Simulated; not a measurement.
Rock-salt LiBr, treated with r²SCAN-D4 (plane waves, PAW).

Numerical settings: plane-wave cutoff 560 eV, 10×10×10 k mesh, Fermi–Dirac smearing 0.01 eV, scalar-relativistic PAW data made under PBE.

The direct gap at Γ against volume; x = 100 ln(V/20.281 Å³). One gap is withheld.

```tsv
V (Å³/atom)	x	gap (eV)
19.064	-6.19	6.275
19.470	-4.08	6.159
19.876	-2.02	6.050
20.281	0.00	5.947
20.687	1.98	5.849
21.092	3.92	5.756
21.498	5.83	?
```

Fit a straight line to the rows shown, give the volume deformation potential and predict the withheld gap.

Means of the 6 rows: x̄ = -1.065, ȳ = 6.0060 eV. Σ(x − x̄)(y − ȳ) = -3.6691 and Σ(x − x̄)² = 71.524, so the slope is -0.0513 eV per unit of x, and dE_g/d ln V = -5.1 eV. At x = 5.83: 6.0060 + (-0.0513) × (5.83 − (-1.065)) = 5.652 eV. The run gives 5.668 eV, 0.016 eV above the line, as the curve bends the same way over all rows.

Measured, for comparison: band gap 7.6 eV (temperature not stated, no zero-point or thermal correction; as tabulated in Abedi et al. (2022), arXiv:2211.14644).

Spin–orbit coupling is not included.
